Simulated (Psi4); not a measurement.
# HNC (hydrogen isocyanide) at B3LYP/aug-cc-pVTZ, part 2 of 2

Psi4 1.11. The steps go on from the part before.

**3. The doublet cation, same level**

The input, chn.xyz:

```xyz
3
CHN
C     -0.623470     0.883520    -0.241540
N      0.031410    -0.044070     0.012200
H      0.592060    -0.839450     0.229340
```

The input, run.py:

```python
import psi4

psi4.set_memory('2200 MB')
psi4.set_num_threads(1)
psi4.core.set_output_file('output.dat', False)

with open('chn.xyz') as f:
    atoms = ''.join(f.readlines()[2:])
mol = psi4.geometry('1 2\n' + atoms + 'symmetry c1\nno_reorient\nno_com')

options = {'reference': 'uks', 'puream': True, 'e_convergence': 1e-09, 'd_convergence': 1e-08, 'scf_type': 'pk', 'dft_radial_points': 99, 'dft_spherical_points': 590, 'maxiter': 100}
psi4.set_options(options)

e_tot = psi4.gradient("b3lyp/aug-cc-pVTZ")
print('gradient / Eh bohr^-1')
print(e_tot.np.round(6))
```

Command:

```sh
python run.py
```

output.dat:

```text
gradient() will perform analytic gradient computation.

   => Loading Basis Set <=

    Name: AUG-CC-PVTZ
    Role: ORBITAL
    Keyword: BASIS

         ---------------------------------------------------------
                                   SCF
                              UKS Reference
                        1 Threads,   2098 MiB Core
         ---------------------------------------------------------

  ==> Geometry <==

    Molecular point group: c1
    Full point group: C1

    Geometry (in Angstrom), charge = 1, multiplicity = 2:

       Center              X                  Y                   Z               Mass
    ------------   -----------------  -----------------  -----------------  -----------------
         C           -0.623470000000     0.883520000000    -0.241540000000    12.000000000000
         N            0.031410000000    -0.044070000000     0.012200000000    14.003074004430
         H            0.592060000000    -0.839450000000     0.229340000000     1.007825032230

  Running in c1 symmetry.

  Rotational constants: A = 14662611.46020  B =      1.06079  C =      1.06079 [cm^-1]
  Rotational constants: A = 439574033035.13495  B =  31801.76533  C =  31801.76303 [MHz]
  Nuclear repulsion =   24.287414571477516

  Charge       = 1
  Multiplicity = 2
  Electrons    = 13
  Nalpha       = 7
  Nbeta        = 6

  ==> Algorithm <==

  SCF Algorithm Type is PK.
  DIIS enabled.
  MOM disabled.
  Fractional occupation disabled.
  Guess Type is SAD.
  Energy threshold   = 1.00e-09
  Density threshold  = 1.00e-08
  Integral threshold = 1.00e-12

  ==> Primary Basis <==

  Basis Set: AUG-CC-PVTZ
    Blend: AUG-CC-PVTZ
    Number of shells: 37
    Number of basis functions: 115
    Number of Cartesian functions: 135
    Spherical Harmonics?: true
    Max angular momentum: 3

  ==> DFT Potential <==

   => LibXC <=

    Version 7.1.2

   => Composite Functional: B3LYP <=

    B3LYP Hyb-GGA Exchange-Correlation Functional

    Deriv               =              1
    GGA                 =           TRUE
    Meta                =          FALSE

    Exchange Hybrid     =           TRUE
    MP2 Hybrid          =          FALSE

   => Exchange Functionals <=

    0.0800   Slater exchange
    0.7200         Becke 88

   => Exact (HF) Exchange <=

    0.2000               HF

   => Correlation Functionals <=

    0.1900   Vosko, Wilk & Nusair (VWN5_RPA)
    0.8100   Lee, Yang & Parr

   => LibXC Density Thresholds  <==

    XC_HYB_GGA_XC_B3LYP:  1.00E-15

   => Molecular Quadrature <=

    Radial Scheme          =       TREUTLER
    Pruning Scheme         =           NONE
    Nuclear Scheme         =       TREUTLER

    Blocking Scheme        =         OCTREE
    BS radius alpha        =              1
    Pruning alpha          =              1
    Radial Points          =             99
    Spherical Points       =            590
    Total Points           =         171402
    Total Blocks           =           1320
    Max Points             =            256
    Max Functions          =            115
    Weights Tolerance      =       1.00E-15

  ==> Integral Setup <==

  Using in-core PK algorithm.
   Calculation information:
      Number of atoms:                   3
      Number of AO shells:              37
      Number of primitives:             71
      Number of atomic orbitals:       135
      Number of basis functions:       115

      Integral cutoff                 1.00e-12
      Number of threads:                 1

  Performing in-core PK
  Using 44495570 doubles for integral storage.
  We computed 247456 shell quartets total.
  Whereas there are 247456 unique shell quartets.

  ==> DiskJK: Disk-Based J/K Matrices <==

    J tasked:                  Yes
    K tasked:                  Yes
    wK tasked:                  No
    Memory [MiB]:             1334
    Schwarz Cutoff:          1E-12

  Cached 33.3% of DFT collocation blocks in 0.183 [GiB].

  Minimum eigenvalue in the overlap matrix is 1.0599188832E-04.
  Reciprocal condition number of the overlap matrix is 1.5495264466E-05.
    Using symmetric orthogonalization.

  ==> Pre-Iterations <==

  SCF Guess: Superposition of Atomic Densities via on-the-fly atomic UHF (no occupation information).

   -------------------------
    Irrep   Nso     Nmo
   -------------------------
     A        115     115
   -------------------------
    Total     115     115
   -------------------------

  ==> Iterations <==

                        Total Energy        Delta E     RMS |[F,P]|

   @UKS iter SAD:   -92.86817074989472   -9.28682e+01   0.00000e+00
   @UKS iter   1:   -92.83306375215329    3.51070e-02   5.64980e-03 ADIIS/DIIS
   @UKS iter   2:   -92.12617926817235    7.06884e-01   1.17937e-02 ADIIS/DIIS
   @UKS iter   3:   -92.97668750936013   -8.50508e-01   1.40238e-03 ADIIS/DIIS
   @UKS iter   4:   -92.99006624691168   -1.33787e-02   2.93923e-04 ADIIS/DIIS
   @UKS iter   5:   -92.99072681560092   -6.60569e-04   5.90495e-05 DIIS
   @UKS iter   6:   -92.99082258541551   -9.57698e-05   2.92155e-05 DIIS
   @UKS iter   7:   -92.99087218909435   -4.96037e-05   5.69647e-06 DIIS
   @UKS iter   8:   -92.99087342981584   -1.24072e-06   5.18908e-07 DIIS
   @UKS iter   9:   -92.99087343283315   -3.01732e-09   1.23789e-07 DIIS
   @UKS iter  10:   -92.99087343302136   -1.88209e-10   2.40433e-08 DIIS
   @UKS iter  11:   -92.99087343302688   -5.51381e-12   5.27724e-09 DIIS
  Energy and wave function converged.

  ==> Post-Iterations <==

   Electrons on quadrature grid:
      Nalpha   =    7.0000000353 ; deviation = 3.530e-08
      Nbeta    =    6.0000000214 ; deviation = 2.140e-08
      Ntotal   =   13.0000000567 ; deviation = 5.670e-08

   @Spin Contamination Metric:   2.760439498E-02
   @S^2 Expected:                7.500000000E-01
   @S^2 Observed:                7.776043950E-01
   @S   Expected:                5.000000000E-01
   @S   Observed:                5.000000000E-01

    Orbital Energies [Eh]
    ---------------------

    Alpha Occupied:

       1A    -14.734864     2A    -10.687851     3A     -1.309971
       4A     -1.001773     5A     -0.796128     6A     -0.734924
       7A     -0.734924

    Alpha Virtual:

       8A     -0.356736     9A     -0.356736    10A     -0.201243
      11A     -0.159106    12A     -0.121083    13A     -0.121083
      14A     -0.103493    15A     -0.059961    16A     -0.048298
      17A     -0.048298    18A     -0.009460    19A     -0.009460
      20A     -0.002578    21A      0.031017    22A      0.060517
      23A      0.060517    24A      0.103240    25A      0.117587
      26A      0.117587    27A      0.128007    28A      0.155308
      29A      0.155308    30A      0.198056    31A      0.198056
      32A      0.228865    33A      0.235199    34A      0.301217
      35A      0.367309    36A      0.367309    37A      0.496807
      38A      0.522910    39A      0.522910    40A      0.543303
      41A      0.543303    42A      0.614175    43A      0.634457
      44A      0.634457    45A      0.643769    46A      0.643769
      47A      0.656774    48A      0.656774    49A      0.742664
      50A      0.795038    51A      0.795038    52A      0.840441
      53A      0.858414    54A      0.858414    55A      0.891024
      56A      0.891026    57A      0.902069    58A      0.976997
      59A      1.145949    60A      1.145949    61A      1.243217
      62A      1.243217    63A      1.254268    64A      1.254268
      65A      1.525839    66A      1.575419    67A      1.575420
      68A      1.640242    69A      1.660946    70A      1.660946
      71A      1.791177    72A      1.791177    73A      1.886371
      74A      2.197290    75A      2.197291    76A      2.228227
      77A      2.661214    78A      2.701945    79A      2.701945
      80A      2.797308    81A      2.797308    82A      2.889152
      83A      2.889152    84A      3.050957    85A      3.050957
      86A      3.072739    87A      3.107348    88A      3.107348
      89A      3.200812    90A      3.470227    91A      3.564843
      92A      3.564843    93A      3.653084    94A      3.653084
      95A      4.001646    96A      4.001647    97A      4.164672
      98A      4.228033    99A      4.228033   100A      4.393328
     101A      4.393328   102A      4.429607   103A      4.429607
     104A      4.542763   105A      4.689263   106A      4.689263
     107A      5.023354   108A      5.023366   109A      5.091986
     110A      5.974911   111A      6.071116   112A      6.071117
     113A      7.479544   114A     11.987593   115A     16.200247

    Beta Occupied:

       1A    -14.737147     2A    -10.661134     3A     -1.303133
       4A     -0.993182     5A     -0.727543     6A     -0.727543

    Beta Virtual:

       7A     -0.559927     8A     -0.318448     9A     -0.318448
      10A     -0.199306    11A     -0.152974    12A     -0.120418
      13A     -0.120418    14A     -0.095653    15A     -0.055783
      16A     -0.046918    17A     -0.046918    18A     -0.007350
      19A     -0.007349    20A      0.002315    21A      0.040568
      22A      0.063308    23A      0.063308    24A      0.105262
      25A      0.127163    26A      0.127163    27A      0.141071
      28A      0.153964    29A      0.153964    30A      0.196323
      31A      0.196323    32A      0.231151    33A      0.261012
      34A      0.328744    35A      0.378257    36A      0.378257
      37A      0.512766    38A      0.536492    39A      0.536493
      40A      0.541584    41A      0.541584    42A      0.618980
      43A      0.650163    44A      0.650163    45A      0.659665
      46A      0.659665    47A      0.663208    48A      0.663208
      49A      0.752355    50A      0.816284    51A      0.816284
      52A      0.850637    53A      0.862974    54A      0.862974
      55A      0.900131    56A      0.900132    57A      0.922958
      58A      0.998239    59A      1.143582    60A      1.143582
      61A      1.240322    62A      1.240322    63A      1.261446
      64A      1.261446    65A      1.540503    66A      1.596060
      67A      1.596060    68A      1.661665    69A      1.661665
      70A      1.666935    71A      1.796714    72A      1.796714
      73A      1.910098    74A      2.212188    75A      2.212189
      76A      2.265160    77A      2.752052    78A      2.757493
      79A      2.757493    80A      2.835984    81A      2.835984
      82A      2.973831    83A      2.973831    84A      3.100491
      85A      3.100492    86A      3.104703    87A      3.141752
      88A      3.141752    89A      3.232010    90A      3.476992
      91A      3.567556    92A      3.567556    93A      3.657762
      94A      3.657762    95A      4.012393    96A      4.012394
      97A      4.182738    98A      4.215076    99A      4.215076
     100A      4.392468   101A      4.392468   102A      4.412734
     103A      4.412734   104A      4.560841   105A      4.687533
     106A      4.687533   107A      5.029782   108A      5.029793
     109A      5.107576   110A      5.987636   111A      6.082422
     112A      6.082423   113A      7.491288   114A     12.013155
     115A     16.215105

    Final Occupation by Irrep:
              A
    DOCC [     6 ]
    SOCC [     1 ]
    NA   [     7 ]
    NB   [     6 ]

  @UKS Final Energy:   -92.99087343302688

   => Energetics <=

    Nuclear Repulsion Energy =             24.2874145714775160
    One-Electron Energy =                -168.2618244337559190
    Two-Electron Energy =                  60.9088956547771616
    DFT Exchange-Correlation Energy =      -9.9253592255256269
    Empirical Dispersion Energy =           0.0000000000000000
    VV10 Nonlocal Energy =                  0.0000000000000000
    Total Energy =                        -92.9908734330268771

  UHF NO Occupations:
  HONO-2 :    5  A 1.9931432
  HONO-1 :    6  A 1.9931432
  HONO-0 :    7  A 1.0000000
  LUNO+0 :    8  A 0.0068568
  LUNO+1 :    9  A 0.0068568
  LUNO+2 :   10  A 0.0000801
  LUNO+3 :   11  A 0.0000552

Computation Completed

Properties will be evaluated at   0.000000,   0.000000,   0.000000 [a0]

Properties computed using the SCF density matrix

 Multipole Moments:

 ------------------------------------------------------------------------------------
     Multipole            Electronic (a.u.)      Nuclear  (a.u.)        Total (a.u.)
 ------------------------------------------------------------------------------------

 L = 1.  Multiply by 2.5417464519 to convert [e a0] to [Debye]
 Dipole X            :          5.1943749           -5.5348000           -0.3404251
 Dipole Y            :         -7.3661913            7.8483727            0.4821815
 Dipole Z            :          2.0119927           -2.1438943           -0.1319016
 Magnitude           :                                                    0.6048027

 ------------------------------------------------------------------------------------

	total time  =         15 seconds =       0.25 minutes

         ------------------------------------------------------------
                                   SCF GRAD
         ------------------------------------------------------------

  ==> Geometry <==

    Molecular point group: c1
    Full point group: C1

    Geometry (in Angstrom), charge = 1, multiplicity = 2:

       Center              X                  Y                   Z               Mass
    ------------   -----------------  -----------------  -----------------  -----------------
         C           -0.623470000000     0.883520000000    -0.241540000000    12.000000000000
         N            0.031410000000    -0.044070000000     0.012200000000    14.003074004430
         H            0.592060000000    -0.839450000000     0.229340000000     1.007825032230

  Nuclear repulsion =   24.287414571477516

  ==> Basis Set <==

  Basis Set: AUG-CC-PVTZ
    Blend: AUG-CC-PVTZ
    Number of shells: 37
    Number of basis functions: 115
    Number of Cartesian functions: 135
    Spherical Harmonics?: true
    Max angular momentum: 3

  ==> DirectJKGrad: Integral-Direct SCF Gradients <==

    Gradient:                    1
    J tasked:                  Yes
    K tasked:                  Yes
    wK tasked:                  No
    Integrals threads:           1
    Schwarz Cutoff:          1E-12

  ==> DFT Potential <==

   => LibXC <=

    Version 7.1.2

   => Composite Functional: B3LYP <=

    B3LYP Hyb-GGA Exchange-Correlation Functional

    Deriv               =              1
    GGA                 =           TRUE
    Meta                =          FALSE

    Exchange Hybrid     =           TRUE
    MP2 Hybrid          =          FALSE

   => Exchange Functionals <=

    0.0800   Slater exchange
    0.7200         Becke 88

   => Exact (HF) Exchange <=

    0.2000               HF

   => Correlation Functionals <=

    0.1900   Vosko, Wilk & Nusair (VWN5_RPA)
    0.8100   Lee, Yang & Parr

   => LibXC Density Thresholds  <==

    XC_HYB_GGA_XC_B3LYP:  1.00E-15

   => Molecular Quadrature <=

    Radial Scheme          =       TREUTLER
    Pruning Scheme         =           NONE
    Nuclear Scheme         =       TREUTLER

    Blocking Scheme        =         OCTREE
    BS radius alpha        =              1
    Pruning alpha          =              1
    Radial Points          =             99
    Spherical Points       =            590
    Total Points           =         171402
    Total Blocks           =           1320
    Max Points             =            256
    Max Functions          =            115
    Weights Tolerance      =       1.00E-15

  -Total Gradient:
     Atom            X                  Y                   Z
    ------   -----------------  -----------------  -----------------
       1       -0.044578311268     0.063124824048    -0.017273543392
       2        0.056642326056    -0.080219748479     0.021947363533
       3       -0.012063661447     0.017094431270    -0.004673682715

	total time  =          8 seconds =       0.13 minutes
```

The script printed:

```text
gradient / Eh bohr^-1
[[-0.044578  0.063125 -0.017274]
 [ 0.056642 -0.08022   0.021947]
 [-0.012064  0.017094 -0.004674]]
```

It took 25 s on 1 thread of Intel Xeon Platinum 8488C (Sapphire Rapids), shared host; peak memory 0.75 GiB.

**4. Outcome**

The summary covers parts 1 to 2.

At B3LYP/aug-cc-pVTZ:

| quantity | value |
| --- | --- |
| singlet HNC: total energy | -93.44046 Eh |
| singlet HNC: dipole moment | 3.07 D |
| singlet HNC: HOMO energy | -8.97 eV |
| singlet HNC: LUMO energy | -0.47 eV |
| singlet HNC: HOMO–LUMO gap | 8.50 eV |
| singlet HNC: largest force on an atom | 0.108 eV/Å |
| doublet cation: total energy | -92.99087 Eh |
| doublet cation: HOMO energy (highest over α and β) | -19.80 eV |
| doublet cation: LUMO energy (lowest over α and β) | -15.24 eV |
| doublet cation: ⟨S²⟩ | 0.778 |
| doublet cation: largest force on an atom | 5.174 eV/Å |
| vertical ionisation energy (to the doublet cation) | 12.234 eV |

In words: Removing an electron at fixed nuclei costs 12.23 eV (1180 kJ/mol). −ε(HOMO) before ionisation, 8.97 eV, is 3.27 eV below this ionisation energy. At B3LYP/aug-cc-pVTZ: Experiment gives 3.05 D for the dipole moment (NIST CCCBDB), so the computed value is 0.02 D (0.5 %) too high.
